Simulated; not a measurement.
MgO (rock salt): values from a third-order Birch-Murnaghan fit to a volume scan beside measured ones. Computed values: PBEsol (plane waves to 420 eV, PAW, scalar-relativistic). MgO was relaxed with its symmetry unable to fall. The relaxation of MgO began in P3_121 and ended in this group.

```
quantity                reference                                       kind
----------------------  ---------  -----------------------------------------
Lattice constant a (Å)      4.189  measured, corrected to the static lattice
Bulk modulus B₀ (GPa)       169.8  measured, corrected to the static lattice
```

References as given in: Daniel Mejia-Rodriguez, S. B. Trickey, Physical Review B (2018), arXiv:1807.09216.

### Question
Estimate the PBEsol values and the sign and size of each difference.

### Answer
```csv
quantity,PBEsol,difference
Lattice constant a (Å),4.214,+0.6 %
Bulk modulus B₀ (GPa),157,-7.3 %
```

PBEsol overestimates the lattice constant a by 0.6 %. PBEsol underestimates the bulk modulus B₀ by 7.3 %.

(Under strain, the slope of the energy per volume gives the stress and its curvature an elastic modulus.)
